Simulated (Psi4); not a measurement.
C$_{2}$H$_{5}$O$_{2}$ (SMILES CC(=O)[OH2+]), charge +1, singlet, at the geometry of the source list; PBE/6-31G* in Psi4 1.11.

Psi4 was given this input:
```
memory 2 GB

molecule mol {
1 1
C    -0.079431    0.610480   -0.069171
O     0.086953    1.816004   -0.069171
O    -1.315880    0.040884   -0.069171
H    -1.947077    0.789502   -0.069171
C     0.994345   -0.436828   -0.069171
H     1.968758    0.047785   -0.069171
H     0.889230   -1.072433    0.812576
H     0.889230   -1.072433   -0.950918
H    -1.486130   -0.722963    0.553366
}

set {
  basis 6-31g*
  reference rks
}

energy('pbe')
print_variables()
```

The log (banner, timings and long lists left out):

```
   => Loading Basis Set <=

    Name: 6-31G*
    Role: ORBITAL
    Keyword: BASIS

         ---------------------------------------------------------
                                   SCF
               by Justin Turney, Rob Parrish, Andy Simmonett
                          and Daniel G. A. Smith
                              RKS Reference
         ---------------------------------------------------------

  ==> Geometry <==

    Molecular point group: c1
    Full point group: C1

    Geometry (in Angstrom), charge = 1, multiplicity = 1:

       Center              X                  Y                   Z               Mass
    ------------   -----------------  -----------------  -----------------  -----------------
         C            0.057571941877     0.123200506951    -0.010280503382    12.000000000000
         O            0.223955941877     1.328724506951    -0.010280503382    15.994914619570
         O           -1.178877058123    -0.446395493049    -0.010280503382    15.994914619570
         H           -1.810074058123     0.302222506951    -0.010280503382     1.007825032230
         C            1.131347941877    -0.924107493049    -0.010280503382    12.000000000000
         H            2.105760941877    -0.439494493049    -0.010280503382     1.007825032230
         H            1.026232941877    -1.559712493049     0.871466496618     1.007825032230
         H            1.026232941877    -1.559712493049    -0.892027503382     1.007825032230
         H           -1.349127058123    -1.210242493049     0.612256496618     1.007825032230

  Running in c1 symmetry.

  Rotational constants: A =      0.34542  B =      0.31362  C =      0.17078 [cm^-1]
  Rotational constants: A =  10355.35958  B =   9402.16384  C =   5119.84987 [MHz]
  Nuclear repulsion =  129.972261536634960

  Charge       = 1
  Multiplicity = 1
  Electrons    = 32
  Nalpha       = 16
  Nbeta        = 16

  ==> Algorithm <==

  SCF Algorithm Type is DF.
  DIIS enabled.
  MOM disabled.
  Fractional occupation disabled.
  Guess Type is SAD.
  Energy threshold   = 1.00e-06
  Density threshold  = 1.00e-06
  Integral threshold = 1.00e-12

  ==> Primary Basis <==

  Basis Set: 6-31G*
    Blend: 6-31G*
    Number of shells: 34
    Number of basis functions: 70
    Number of Cartesian functions: 70
    Spherical Harmonics?: false
    Max angular momentum: 2

  ==> DFT Potential <==

   => LibXC <=

    Version 7.1.2
    S. Lehtola, C. Steigemann, M. J. T. Oliveira, and M. A. L. Marques,  SoftwareX 7, 1–5 (2018) (10.1016/j.softx.2017.11.002)

   => Composite Functional: PBE <=

    PBE GGA Exchange-Correlation Functional

    J.P. Perdew et. al., Phys. Rev. Lett., 77(18), 3865-3868, 1996

    Deriv               =              1
    GGA                 =           TRUE
    Meta                =          FALSE

    Exchange Hybrid     =          FALSE
    MP2 Hybrid          =          FALSE

   => Exchange Functionals <=

    1.0000     XC_GGA_X_PBE

   => Correlation Functionals <=

    1.0000     XC_GGA_C_PBE

   => LibXC Density Thresholds  <==

    XC_GGA_C_PBE:  1.00E-12
    XC_GGA_X_PBE:  1.00E-15

   => Molecular Quadrature <=

    Radial Scheme          =       TREUTLER
    Pruning Scheme         =           NONE
    Nuclear Scheme         =       TREUTLER

    Blocking Scheme        =         OCTREE
    BS radius alpha        =              1
    Pruning alpha          =              1
    Radial Points          =             75
    Spherical Points       =            302
    Total Points           =         192585
    Total Blocks           =           1469
    Max Points             =            256
    Max Functions          =             70
    Weights Tolerance      =       1.00E-15

   => Loading Basis Set <=

    Name: (6-31G* AUX)
    Role: JKFIT
    Keyword: DF_BASIS_SCF

  ==> Integral Setup <==

  SCF_SUBTYPE=INCORE selected. In-core MEM_DF algorithm will be used.
  Using in-core AOs.

  ==> MemDFJK: Density-Fitted J/K Matrices <==

    J tasked:                   Yes
    K tasked:                    No
    wK tasked:                   No
    Algorithm:                 Core
    Schwarz Cutoff:           1E-12
    Mask sparsity (%):       0.1224
    Fitting Condition:        1E-10

   => Auxiliary Basis Set <=

  Basis Set: (6-31G* AUX)
    Blend: CC-PVDZ-JKFIT
    Number of shells: 141
    Number of basis functions: 449
    Number of Cartesian functions: 449
    Spherical Harmonics?: false
    Max angular momentum: 3

  Minimum eigenvalue in the overlap matrix is 4.4779166855E-03.
  Reciprocal condition number of the overlap matrix is 6.6321939265E-04.
    Using symmetric orthogonalization.

  ==> Pre-Iterations <==

  SCF Guess: Superposition of Atomic Densities via on-the-fly atomic UHF (no occupation information).

   -------------------------
    Irrep   Nso     Nmo
   -------------------------
     A         70      70
   -------------------------
    Total      70      70
   -------------------------

  ==> Iterations <==

                           Total Energy        Delta E     RMS |[F,P]|

   @DF-RKS iter SAD:  -229.12529050095347   -2.29125e+02   0.00000e+00
   @DF-RKS iter   1:  -228.78546968249611    3.39821e-01   1.14698e-02 ADIIS/DIIS
   @DF-RKS iter   2:  -227.29220945976724    1.49326e+00   2.65806e-02 ADIIS/DIIS
   @DF-RKS iter   3:  -228.91756623012336   -1.62536e+00   8.37168e-03 ADIIS/DIIS
   @DF-RKS iter   4:  -229.06238387264554   -1.44818e-01   2.13518e-03 ADIIS/DIIS
   @DF-RKS iter   5:  -229.07003229247556   -7.64842e-03   4.56068e-04 ADIIS/DIIS
   @DF-RKS iter   6:  -229.07045913542532   -4.26843e-04   2.10574e-04 ADIIS/DIIS
   @DF-RKS iter   7:  -229.07054621060865   -8.70752e-05   5.10025e-05 DIIS
   @DF-RKS iter   8:  -229.07055065607614   -4.44547e-06   1.60655e-05 DIIS
   @DF-RKS iter   9:  -229.07055120794982   -5.51874e-07   3.00477e-06 DIIS
   @DF-RKS iter  10:  -229.07055122739087   -1.94410e-08   5.56561e-07 DIIS
  Energy and wave function converged.

  ==> Post-Iterations <==

   Electrons on quadrature grid:
      Ntotal   =   31.9999870251 ; deviation = -1.297e-05

    Orbital Energies [Eh]
    ---------------------

    Doubly Occupied:

[...]
      16A     -0.476648

    Virtual:

[...]
    Final Occupation by Irrep:
              A
    DOCC [    16 ]
    NA   [    16 ]
    NB   [    16 ]

  @DF-RKS Final Energy:  -229.07055122739087

   => Energetics <=

    Nuclear Repulsion Energy =            129.9722615366349601
    One-Electron Energy =                -561.0748369664884194
    Two-Electron Energy =                 231.3142613444247786
    DFT Exchange-Correlation Energy =     -29.2822371419621916
    Empirical Dispersion Energy =           0.0000000000000000
    VV10 Nonlocal Energy =                  0.0000000000000000
    Total Energy =                       -229.0705512273908653

Computation Completed

Properties will be evaluated at   0.000000,   0.000000,   0.000000 [a0]

Properties computed using the SCF density matrix

 Multipole Moments:

 ------------------------------------------------------------------------------------
     Multipole            Electronic (a.u.)      Nuclear  (a.u.)        Total (a.u.)
 ------------------------------------------------------------------------------------

 L = 1.  Multiply by 2.5417464519 to convert [e a0] to [Debye]
 Dipole X            :         -2.4589196            0.9319677           -1.5269519
 Dipole Y            :          2.6263391           -4.1833798           -1.5570407
 Dipole Z            :         -0.0403561            0.5353224            0.4949663
 Magnitude           :                                                    2.2362802

 ------------------------------------------------------------------------------------

  Variable Map:
  ----------------------------------------------------------------------------
[...]
  Array Variable Map:
  ----------------------------------------------------------------------------
[...]
[...]
```
